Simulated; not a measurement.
# Al₂H (doublet): PBE0, B3LYP, wB97M-V over a scan of the scale of all distances, 6-31G, part 2 of 3

Gaussian basis; 6-31G, all electrons in the functionals. Earlier steps stand in the parts before.

### 10 B3LYP, 0.870

in.yaml

```yaml
crystal:
  periodic: [false, false, false]
  atoms:
    - {symbol: Al, position_ang: [0.000000, 0.000000, 0.306735]}
    - {symbol: Al, position_ang: [0.000000, 0.000000, -2.022201]}
    - {symbol: H, position_ang: [0.000000, 0.000000, 1.715465]}
basis:
  gaussian: {orbitals: 6-31G}
magnetization: {spin_polarized: true, initial_magnetization: 1}
hamiltonian: {xc: {name: B3LYP}}
```

Command:

```
$ dft run in.yaml --threads 1 --pin off --events-out ev --progress --plain --max-ram 2393MiB
```

What it wrote, cut to the lines that bear on the results:

```text
Functional definition: B3LYP
  name "B3LYP"
  cite "Stephens, Devlin, Chabalowski & Frisch, J. Phys. Chem. 98, 11623 (1994) doi:10.1021/j100096a001"
  cite "Becke, Phys. Rev. A 38, 3098 (1988) doi:10.1103/PhysRevA.38.3098"
  cite "Lee, Yang & Parr, Phys. Rev. B 37, 785 (1988) doi:10.1103/PhysRevB.37.785"
  cite "Vosko, Wilk & Nusair, Can. J. Phys. 58, 1200 (1980) doi:10.1139/p80-159"
[...]
308 factors; integrals over basis functions are off by at most 1.2e-4 eV
[...]
mean field -13206.75010921 eV, -485.3391146569 hartree, gradient 2.2e-5 eV, S^2 0.999935; 12 other end points of the search recorded, 0 dependent functions left out
reference -13206.75031157 eV, -485.3391220932 hartree; 14, 13 occupied and 14, 15 virtual orbitals, 308 factors
Total energy: -13206.75031157 eV, -485.3391220932 hartree
```

It took 6 s on 1 thread of Intel Xeon Platinum 8488C, shared host.

From the report: ⟨S²⟩ of the determinant 1.000 (pure doublet: 0.75).

### 11 B3LYP, 1.000

in.yaml

```yaml
crystal:
  periodic: [false, false, false]
  atoms:
    - {symbol: Al, position_ang: [0.000000, 0.000000, 0.352569]}
    - {symbol: Al, position_ang: [0.000000, 0.000000, -2.324369]}
    - {symbol: H, position_ang: [0.000000, 0.000000, 1.971799]}
basis:
  gaussian: {orbitals: 6-31G}
magnetization: {spin_polarized: true, initial_magnetization: 1}
hamiltonian: {xc: {name: B3LYP}}
```

The command is unchanged.

What it wrote, cut to the lines that bear on the results:

```text
Functional definition: B3LYP
  name "B3LYP"
  cite "Stephens, Devlin, Chabalowski & Frisch, J. Phys. Chem. 98, 11623 (1994) doi:10.1021/j100096a001"
  cite "Becke, Phys. Rev. A 38, 3098 (1988) doi:10.1103/PhysRevA.38.3098"
  cite "Lee, Yang & Parr, Phys. Rev. B 37, 785 (1988) doi:10.1103/PhysRevB.37.785"
  cite "Vosko, Wilk & Nusair, Can. J. Phys. 58, 1200 (1980) doi:10.1139/p80-159"
[...]
308 factors; integrals over basis functions are off by at most 1.4e-4 eV
[...]
mean field -13207.67894974 eV, -485.3732489165 hartree, gradient 3.5e-5 eV, S^2 0.751456; 2 other end points of the search recorded, 0 dependent functions left out
reference -13207.67915754 eV, -485.3732565530 hartree; 14, 13 occupied and 14, 15 virtual orbitals, 308 factors
Total energy: -13207.67915754 eV, -485.3732565530 hartree
```

Wall time 1.5 s (1 thread of Intel Xeon Platinum 8488C, shared host).

From the report: ⟨S²⟩ of the determinant 0.751 (pure doublet: 0.75).

### 12 B3LYP, 1.119

in.yaml

```yaml
crystal:
  periodic: [false, false, false]
  atoms:
    - {symbol: Al, position_ang: [0.000000, 0.000000, 0.394525]}
    - {symbol: Al, position_ang: [0.000000, 0.000000, -2.600969]}
    - {symbol: H, position_ang: [0.000000, 0.000000, 2.206443]}
basis:
  gaussian: {orbitals: 6-31G}
magnetization: {spin_polarized: true, initial_magnetization: 1}
hamiltonian: {xc: {name: B3LYP}}
```

Same command.

What it wrote, cut to the lines that bear on the results:

```text
Functional definition: B3LYP
  name "B3LYP"
  cite "Stephens, Devlin, Chabalowski & Frisch, J. Phys. Chem. 98, 11623 (1994) doi:10.1021/j100096a001"
  cite "Becke, Phys. Rev. A 38, 3098 (1988) doi:10.1103/PhysRevA.38.3098"
  cite "Lee, Yang & Parr, Phys. Rev. B 37, 785 (1988) doi:10.1103/PhysRevB.37.785"
  cite "Vosko, Wilk & Nusair, Can. J. Phys. 58, 1200 (1980) doi:10.1139/p80-159"
[...]
308 factors; integrals over basis functions are off by at most 1.4e-4 eV
[...]
mean field -13207.51171599 eV, -485.3671031897 hartree, gradient 9.8e-6 eV, S^2 0.750806; 2 other end points of the search recorded, 0 dependent functions left out
reference -13207.51192976 eV, -485.3671110456 hartree; 14, 13 occupied and 14, 15 virtual orbitals, 308 factors
Total energy: -13207.51192976 eV, -485.3671110456 hartree
```

Wall time 1.6 s (1 thread of Intel Xeon Platinum 8488C, shared host).

From the report: ⟨S²⟩ of the determinant 0.751 (pure doublet: 0.75).

From 1.000: +0.167 eV.

### 13 B3LYP, 1.288

in.yaml

```yaml
crystal:
  periodic: [false, false, false]
  atoms:
    - {symbol: Al, position_ang: [0.000000, 0.000000, 0.454109]}
    - {symbol: Al, position_ang: [0.000000, 0.000000, -2.993787]}
    - {symbol: H, position_ang: [0.000000, 0.000000, 2.539678]}
basis:
  gaussian: {orbitals: 6-31G}
magnetization: {spin_polarized: true, initial_magnetization: 1}
hamiltonian: {xc: {name: B3LYP}}
```

Same command.

What it wrote, cut to the lines that bear on the results:

```text
Functional definition: B3LYP
  name "B3LYP"
  cite "Stephens, Devlin, Chabalowski & Frisch, J. Phys. Chem. 98, 11623 (1994) doi:10.1021/j100096a001"
  cite "Becke, Phys. Rev. A 38, 3098 (1988) doi:10.1103/PhysRevA.38.3098"
  cite "Lee, Yang & Parr, Phys. Rev. B 37, 785 (1988) doi:10.1103/PhysRevB.37.785"
  cite "Vosko, Wilk & Nusair, Can. J. Phys. 58, 1200 (1980) doi:10.1139/p80-159"
[...]
308 factors; integrals over basis functions are off by at most 1.5e-4 eV
[...]
mean field -13206.80708612 eV, -485.3412085196 hartree, gradient 3.1e-5 eV, S^2 0.750690; 9 other end points of the search recorded, 0 dependent functions left out
reference -13206.80730916 eV, -485.3412167162 hartree; 14, 13 occupied and 14, 15 virtual orbitals, 308 factors
Total energy: -13206.80730916 eV, -485.3412167162 hartree
```

It took 3 s on 1 thread of Intel Xeon Platinum 8488C, shared host.

From the report: ⟨S²⟩ of the determinant 0.751 (pure doublet: 0.75).

From 1.000: +0.872 eV.

### 14 B3LYP, 1.493

in.yaml

```yaml
crystal:
  periodic: [false, false, false]
  atoms:
    - {symbol: Al, position_ang: [0.000000, 0.000000, 0.526386]}
    - {symbol: Al, position_ang: [0.000000, 0.000000, -3.470282]}
    - {symbol: H, position_ang: [0.000000, 0.000000, 2.943896]}
basis:
  gaussian: {orbitals: 6-31G}
magnetization: {spin_polarized: true, initial_magnetization: 1}
hamiltonian: {xc: {name: B3LYP}}
```

The command is unchanged.

What it wrote, cut to the lines that bear on the results:

```text
Functional definition: B3LYP
  name "B3LYP"
  cite "Stephens, Devlin, Chabalowski & Frisch, J. Phys. Chem. 98, 11623 (1994) doi:10.1021/j100096a001"
  cite "Becke, Phys. Rev. A 38, 3098 (1988) doi:10.1103/PhysRevA.38.3098"
  cite "Lee, Yang & Parr, Phys. Rev. B 37, 785 (1988) doi:10.1103/PhysRevB.37.785"
  cite "Vosko, Wilk & Nusair, Can. J. Phys. 58, 1200 (1980) doi:10.1139/p80-159"
[...]
308 factors; integrals over basis functions are off by at most 1.6e-4 eV
[...]
mean field -13205.94348469 eV, -485.3094717524 hartree, gradient 4.1e-6 eV, S^2 0.751038; 11 other end points of the search recorded, 0 dependent functions left out
reference -13205.94371680 eV, -485.3094802823 hartree; 14, 13 occupied and 14, 15 virtual orbitals, 308 factors
Total energy: -13205.94371680 eV, -485.3094802823 hartree
```

Run time: 4.8 s. Hardware: 1 thread of Intel Xeon Platinum 8488C, shared host.

From the report: ⟨S²⟩ of the determinant 0.751 (pure doublet: 0.75).

From 1.000: +1.735 eV.

### 15 B3LYP, 1.725

in.yaml

```yaml
crystal:
  periodic: [false, false, false]
  atoms:
    - {symbol: Al, position_ang: [0.000000, 0.000000, 0.608182]}
    - {symbol: Al, position_ang: [0.000000, 0.000000, -4.009536]}
    - {symbol: H, position_ang: [0.000000, 0.000000, 3.401354]}
basis:
  gaussian: {orbitals: 6-31G}
magnetization: {spin_polarized: true, initial_magnetization: 1}
hamiltonian: {xc: {name: B3LYP}}
```

Same command.

What it wrote, cut to the lines that bear on the results:

```text
Functional definition: B3LYP
  name "B3LYP"
  cite "Stephens, Devlin, Chabalowski & Frisch, J. Phys. Chem. 98, 11623 (1994) doi:10.1021/j100096a001"
  cite "Becke, Phys. Rev. A 38, 3098 (1988) doi:10.1103/PhysRevA.38.3098"
  cite "Lee, Yang & Parr, Phys. Rev. B 37, 785 (1988) doi:10.1103/PhysRevB.37.785"
  cite "Vosko, Wilk & Nusair, Can. J. Phys. 58, 1200 (1980) doi:10.1139/p80-159"
[...]
308 factors; integrals over basis functions are off by at most 2.5e-4 eV
[...]
mean field -13205.13215977 eV, -485.2796561115 hartree, gradient 2.6e-6 eV, S^2 0.778340; 11 other end points of the search recorded, 0 dependent functions left out
reference -13205.13239426 eV, -485.2796647290 hartree; 14, 13 occupied and 14, 15 virtual orbitals, 308 factors
Total energy: -13205.13239426 eV, -485.2796647290 hartree
```

Run time: 11 s. Hardware: 1 thread of Intel Xeon Platinum 8488C, shared host.

From the report: ⟨S²⟩ of the determinant 0.778 (pure doublet: 0.75).

From 1.000: +2.547 eV.

### 16 B3LYP, 2.012

in.yaml

```yaml
crystal:
  periodic: [false, false, false]
  atoms:
    - {symbol: Al, position_ang: [0.000000, 0.000000, 0.709369]}
    - {symbol: Al, position_ang: [0.000000, 0.000000, -4.676630]}
    - {symbol: H, position_ang: [0.000000, 0.000000, 3.967260]}
basis:
  gaussian: {orbitals: 6-31G}
magnetization: {spin_polarized: true, initial_magnetization: 1}
hamiltonian: {xc: {name: B3LYP}}
```

The command is unchanged.

What it wrote, cut to the lines that bear on the results:

```text
Functional definition: B3LYP
  name "B3LYP"
  cite "Stephens, Devlin, Chabalowski & Frisch, J. Phys. Chem. 98, 11623 (1994) doi:10.1021/j100096a001"
  cite "Becke, Phys. Rev. A 38, 3098 (1988) doi:10.1103/PhysRevA.38.3098"
  cite "Lee, Yang & Parr, Phys. Rev. B 37, 785 (1988) doi:10.1103/PhysRevB.37.785"
  cite "Vosko, Wilk & Nusair, Can. J. Phys. 58, 1200 (1980) doi:10.1139/p80-159"
[...]
309 factors; integrals over basis functions are off by at most 2.0e-4 eV
[...]
mean field -13204.50583523 eV, -485.2566391090 hartree, gradient 3.5e-6 eV, S^2 1.141315; 15 other end points of the search recorded, 0 dependent functions left out
reference -13204.50608517 eV, -485.2566482942 hartree; 14, 13 occupied and 14, 15 virtual orbitals, 309 factors
Total energy: -13204.50608517 eV, -485.2566482942 hartree
```

Wall time 11 s (1 thread of Intel Xeon Platinum 8488C, shared host).

From the report: ⟨S²⟩ of the determinant 1.141 (pure doublet: 0.75).

From 1.000: +3.173 eV.

### 17 B3LYP, 2.387

in.yaml

```yaml
crystal:
  periodic: [false, false, false]
  atoms:
    - {symbol: Al, position_ang: [0.000000, 0.000000, 0.841583]}
    - {symbol: Al, position_ang: [0.000000, 0.000000, -5.548268]}
    - {symbol: H, position_ang: [0.000000, 0.000000, 4.706685]}
basis:
  gaussian: {orbitals: 6-31G}
magnetization: {spin_polarized: true, initial_magnetization: 1}
hamiltonian: {xc: {name: B3LYP}}
```

The command is unchanged.

What it wrote, cut to the lines that bear on the results:

```text
Functional definition: B3LYP
  name "B3LYP"
  cite "Stephens, Devlin, Chabalowski & Frisch, J. Phys. Chem. 98, 11623 (1994) doi:10.1021/j100096a001"
  cite "Becke, Phys. Rev. A 38, 3098 (1988) doi:10.1103/PhysRevA.38.3098"
  cite "Lee, Yang & Parr, Phys. Rev. B 37, 785 (1988) doi:10.1103/PhysRevB.37.785"
  cite "Vosko, Wilk & Nusair, Can. J. Phys. 58, 1200 (1980) doi:10.1139/p80-159"
[...]
309 factors; integrals over basis functions are off by at most 2.5e-4 eV
[...]
mean field -13204.09888991 eV, -485.2416841446 hartree, gradient 6.7e-6 eV, S^2 1.473076; 24 other end points of the search recorded, 0 dependent functions left out
reference -13204.09916347 eV, -485.2416941976 hartree; 14, 13 occupied and 14, 15 virtual orbitals, 309 factors
Total energy: -13204.09916347 eV, -485.2416941976 hartree
```

It took 17 s on 1 thread of Intel Xeon Platinum 8488C, shared host.

From the report: ⟨S²⟩ of the determinant 1.473 (pure doublet: 0.75). The determinant is far from a pure spin state, so its energy mixes those of several spin states (harmless only where they are near-degenerate, as at dissociation).

From 1.000: +3.580 eV.

### 18 wB97M-V, 0.870

in.yaml

```yaml
crystal:
  periodic: [false, false, false]
  atoms:
    - {symbol: Al, position_ang: [0.000000, 0.000000, 0.306735]}
    - {symbol: Al, position_ang: [0.000000, 0.000000, -2.022201]}
    - {symbol: H, position_ang: [0.000000, 0.000000, 1.715465]}
basis:
  gaussian: {orbitals: 6-31G}
magnetization: {spin_polarized: true, initial_magnetization: 1}
hamiltonian: {xc: {name: wB97M-V}}
output: {forces: true, orbitals: {seedname: orbitals}}
```

The command is unchanged.

What it wrote:

```text
Functional definition: wB97M-V
  name "wB97M-V"
  cite "Mardirossian & Head-Gordon, J. Chem. Phys. 144, 214110 (2016) doi:10.1063/1.4952647"
  cite "Becke, J. Chem. Phys. 107, 8554 (1997) doi:10.1063/1.475007"
  cite "Vydrov & Van Voorhis, J. Chem. Phys. 133, 244103 (2010) doi:10.1063/1.3521275"
  # Of w^i u^j: cxij and so on, Table III.
  parameter omega = 0.3/bohr
  parameter cx = 0.15
  parameter cx01 = 1.007
  parameter cx10 = 0.259
  parameter css00 = 0.443
  parameter css04 = -1.437
  parameter css10 = -4.535
  parameter css20 = -3.390
  parameter css43 = 4.278
  parameter cos00 = 1.000
  parameter cos10 = 1.358
  parameter cos20 = 2.924
  parameter cos21 = -8.812
  parameter cos60 = -1.390
  parameter cos61 = 9.142
  parameter b = 6.0
  parameter c = 0.01
  gx(w, u) = 1 - cx + cx01*u + cx10*w
  gss(w, u) = css00 + css04*u^4 + css10*w + css20*w^2 + css43*w^4*u^3
  gos(w, u) = cos00 + cos10*w + (cos20 + cos21*u)*w^2 + (cos60 + cos61*u)*w^6
  exchange = spin_sum(e_x_unif_sr(omega)*gx(b97_w, b97_u_x)) + cx*exact_x_sr(omega) + exact_x_lr(omega)
  correlation = spin_sum(e_c_pw_mod_same_spin*gss(b97_w, b97_u_same))
      + integral(e_c_pw_mod_opposite_spin*gos(b97_w_opposite, b97_u_opposite)) + vv10(b, c)
308 factors; integrals over basis functions are off by at most 1.2e-4 eV
151 factors; integrals over basis functions are off by at most 5.0e-6 eV
mean field evaluation 1: about -13204.3112 eV, gradient 5.0e0 eV
mean field evaluation 2: about -13204.5871 eV, gradient 1.2e0 eV
mean field evaluation 4: about -13204.6188 eV, gradient 4.6e-1 eV
mean field evaluation 8: about -13204.6310 eV, gradient 1.7e-2 eV
mean field evaluation 16: about -13204.6310 eV, gradient 7.7e-5 eV
mean field -13204.63104913 eV, -485.2612406352 hartree, gradient 9.0e-6 eV, S^2 0.750657; 2 other end points of the search recorded, 0 dependent functions left out
the calculation of the forces begins
reference -13204.63108803 eV, -485.2612420646 hartree; 14, 13 occupied and 14, 15 virtual orbitals, 308 factors
Total energy: -13204.63108803 eV, -485.2612420646 hartree
Atom 0 at     0.000000     0.000000     0.306735 Å, force    -0.000000    -0.000000    -0.709995 eV/Å
Atom 1 at     0.000000     0.000000    -2.022201 Å, force     0.000000     0.000000    -3.201831 eV/Å
Atom 2 at     0.000000     0.000000     1.715465 Å, force     0.000000     0.000000     3.911826 eV/Å
Dipole moment:     0.000000     0.000000     0.288606 e Å
```

Wall time 6 s (1 thread of Intel Xeon Platinum 8488C, shared host).

From the report: ⟨S²⟩ of the determinant 0.751 (pure doublet: 0.75).

### 19 wB97M-V, 1.000

in.yaml

```yaml
crystal:
  periodic: [false, false, false]
  atoms:
    - {symbol: Al, position_ang: [0.000000, 0.000000, 0.352569]}
    - {symbol: Al, position_ang: [0.000000, 0.000000, -2.324369]}
    - {symbol: H, position_ang: [0.000000, 0.000000, 1.971799]}
basis:
  gaussian: {orbitals: 6-31G}
magnetization: {spin_polarized: true, initial_magnetization: 1}
hamiltonian: {xc: {name: wB97M-V}}
output: {orbitals: {seedname: orbitals}}
```

Same command.

What it wrote, cut to the lines that bear on the results:

```text
Functional definition: wB97M-V
  name "wB97M-V"
  cite "Mardirossian & Head-Gordon, J. Chem. Phys. 144, 214110 (2016) doi:10.1063/1.4952647"
  cite "Becke, J. Chem. Phys. 107, 8554 (1997) doi:10.1063/1.475007"
  cite "Vydrov & Van Voorhis, J. Chem. Phys. 133, 244103 (2010) doi:10.1063/1.3521275"
  # Of w^i u^j: cxij and so on, Table III.
[...]
  gx(w, u) = 1 - cx + cx01*u + cx10*w
[...]
308 factors; integrals over basis functions are off by at most 1.4e-4 eV
151 factors; integrals over basis functions are off by at most 6.3e-6 eV
[...]
mean field -13205.51040833 eV, -485.2935564898 hartree, gradient 4.6e-5 eV, S^2 0.750422; 1 other end points of the search recorded, 0 dependent functions left out
reference -13205.51044813 eV, -485.2935579521 hartree; 14, 13 occupied and 14, 15 virtual orbitals, 308 factors
Total energy: -13205.51044813 eV, -485.2935579521 hartree
```

Run time: 4.5 s. Hardware: 1 thread of Intel Xeon Platinum 8488C, shared host.

From the report: ⟨S²⟩ of the determinant 0.750 (pure doublet: 0.75).

### 20 wB97M-V, 1.119

in.yaml

```yaml
crystal:
  periodic: [false, false, false]
  atoms:
    - {symbol: Al, position_ang: [0.000000, 0.000000, 0.394525]}
    - {symbol: Al, position_ang: [0.000000, 0.000000, -2.600969]}
    - {symbol: H, position_ang: [0.000000, 0.000000, 2.206443]}
basis:
  gaussian: {orbitals: 6-31G}
magnetization: {spin_polarized: true, initial_magnetization: 1}
hamiltonian: {xc: {name: wB97M-V}}
output: {forces: true, orbitals: {seedname: orbitals}}
```

The command is unchanged.

What it wrote:

```text
Functional definition: wB97M-V
  name "wB97M-V"
  cite "Mardirossian & Head-Gordon, J. Chem. Phys. 144, 214110 (2016) doi:10.1063/1.4952647"
  cite "Becke, J. Chem. Phys. 107, 8554 (1997) doi:10.1063/1.475007"
  cite "Vydrov & Van Voorhis, J. Chem. Phys. 133, 244103 (2010) doi:10.1063/1.3521275"
  # Of w^i u^j: cxij and so on, Table III.
  parameter omega = 0.3/bohr
  parameter cx = 0.15
  parameter cx01 = 1.007
  parameter cx10 = 0.259
  parameter css00 = 0.443
  parameter css04 = -1.437
  parameter css10 = -4.535
  parameter css20 = -3.390
  parameter css43 = 4.278
  parameter cos00 = 1.000
  parameter cos10 = 1.358
  parameter cos20 = 2.924
  parameter cos21 = -8.812
  parameter cos60 = -1.390
  parameter cos61 = 9.142
  parameter b = 6.0
  parameter c = 0.01
  gx(w, u) = 1 - cx + cx01*u + cx10*w
  gss(w, u) = css00 + css04*u^4 + css10*w + css20*w^2 + css43*w^4*u^3
  gos(w, u) = cos00 + cos10*w + (cos20 + cos21*u)*w^2 + (cos60 + cos61*u)*w^6
  exchange = spin_sum(e_x_unif_sr(omega)*gx(b97_w, b97_u_x)) + cx*exact_x_sr(omega) + exact_x_lr(omega)
  correlation = spin_sum(e_c_pw_mod_same_spin*gss(b97_w, b97_u_same))
      + integral(e_c_pw_mod_opposite_spin*gos(b97_w_opposite, b97_u_opposite)) + vv10(b, c)
308 factors; integrals over basis functions are off by at most 1.4e-4 eV
151 factors; integrals over basis functions are off by at most 4.2e-6 eV
mean field evaluation 1: about -13204.6930 eV, gradient 6.1e0 eV
mean field evaluation 2: about -13205.2113 eV, gradient 2.4e0 eV
mean field evaluation 4: about -13205.2889 eV, gradient 4.0e-1 eV
mean field evaluation 8: about -13205.2978 eV, gradient 6.0e-2 eV
mean field evaluation 16: about -13205.2981 eV, gradient 4.4e-4 eV
mean field -13205.29808342 eV, -485.2857536932 hartree, gradient 2.3e-5 eV, S^2 0.750558; 3 other end points of the search recorded, 0 dependent functions left out
the calculation of the forces begins
reference -13205.29812387 eV, -485.2857551797 hartree; 14, 13 occupied and 14, 15 virtual orbitals, 308 factors
Total energy: -13205.29812387 eV, -485.2857551797 hartree
Atom 0 at     0.000000     0.000000     0.394525 Å, force     0.000000    -0.000000     0.686682 eV/Å
Atom 1 at     0.000000     0.000000    -2.600969 Å, force     0.000000     0.000000     0.571360 eV/Å
Atom 2 at     0.000000     0.000000     2.206443 Å, force    -0.000000    -0.000000    -1.258041 eV/Å
Dipole moment:     0.000000    -0.000000    -0.285411 e Å
```

Wall time 6.5 s (1 thread of Intel Xeon Platinum 8488C, shared host).

From the report: ⟨S²⟩ of the determinant 0.751 (pure doublet: 0.75).

From 1.000: +0.212 eV.

### 21 wB97M-V, 1.288

in.yaml

```yaml
crystal:
  periodic: [false, false, false]
  atoms:
    - {symbol: Al, position_ang: [0.000000, 0.000000, 0.454109]}
    - {symbol: Al, position_ang: [0.000000, 0.000000, -2.993787]}
    - {symbol: H, position_ang: [0.000000, 0.000000, 2.539678]}
basis:
  gaussian: {orbitals: 6-31G}
magnetization: {spin_polarized: true, initial_magnetization: 1}
hamiltonian: {xc: {name: wB97M-V}}
output: {forces: true, orbitals: {seedname: orbitals}}
```

Launched as before.

What it wrote:

```text
Functional definition: wB97M-V
  name "wB97M-V"
  cite "Mardirossian & Head-Gordon, J. Chem. Phys. 144, 214110 (2016) doi:10.1063/1.4952647"
  cite "Becke, J. Chem. Phys. 107, 8554 (1997) doi:10.1063/1.475007"
  cite "Vydrov & Van Voorhis, J. Chem. Phys. 133, 244103 (2010) doi:10.1063/1.3521275"
  # Of w^i u^j: cxij and so on, Table III.
  parameter omega = 0.3/bohr
  parameter cx = 0.15
  parameter cx01 = 1.007
  parameter cx10 = 0.259
  parameter css00 = 0.443
  parameter css04 = -1.437
  parameter css10 = -4.535
  parameter css20 = -3.390
  parameter css43 = 4.278
  parameter cos00 = 1.000
  parameter cos10 = 1.358
  parameter cos20 = 2.924
  parameter cos21 = -8.812
  parameter cos60 = -1.390
  parameter cos61 = 9.142
  parameter b = 6.0
  parameter c = 0.01
  gx(w, u) = 1 - cx + cx01*u + cx10*w
  gss(w, u) = css00 + css04*u^4 + css10*w + css20*w^2 + css43*w^4*u^3
  gos(w, u) = cos00 + cos10*w + (cos20 + cos21*u)*w^2 + (cos60 + cos61*u)*w^6
  exchange = spin_sum(e_x_unif_sr(omega)*gx(b97_w, b97_u_x)) + cx*exact_x_sr(omega) + exact_x_lr(omega)
  correlation = spin_sum(e_c_pw_mod_same_spin*gss(b97_w, b97_u_same))
      + integral(e_c_pw_mod_opposite_spin*gos(b97_w_opposite, b97_u_opposite)) + vv10(b, c)
308 factors; integrals over basis functions are off by at most 1.5e-4 eV
151 factors; integrals over basis functions are off by at most 5.4e-6 eV
mean field evaluation 1: about -13203.4741 eV, gradient 7.4e0 eV
mean field evaluation 2: about -13204.3163 eV, gradient 3.7e0 eV
mean field evaluation 4: about -13204.5262 eV, gradient 6.7e-1 eV
mean field evaluation 8: about -13204.5705 eV, gradient 2.6e-1 eV
mean field evaluation 16: about -13204.5822 eV, gradient 9.8e-4 eV
mean field evaluation 32: about -13204.4185 eV, gradient 1.7e0 eV
mean field -13204.58216437 eV, -485.2594441533 hartree, gradient 2.3e-5 eV, S^2 0.751061; 5 other end points of the search recorded, 0 dependent functions left out
the calculation of the forces begins
reference -13204.58220594 eV, -485.2594456809 hartree; 14, 13 occupied and 14, 15 virtual orbitals, 308 factors
Total energy: -13204.58220594 eV, -485.2594456809 hartree
Atom 0 at     0.000000     0.000000     0.454109 Å, force     0.000000     0.000000     1.442146 eV/Å
Atom 1 at     0.000000     0.000000    -2.993787 Å, force     0.000000     0.000000     0.478259 eV/Å
Atom 2 at     0.000000     0.000000     2.539678 Å, force    -0.000000     0.000000    -1.920404 eV/Å
Dipole moment:    -0.000000    -0.000000    -0.413198 e Å
```

Run time: 7.5 s. Hardware: 1 thread of Intel Xeon Platinum 8488C, shared host.

From the report: ⟨S²⟩ of the determinant 0.751 (pure doublet: 0.75).

From 1.000: +0.928 eV.

[end of part 2 of 3]
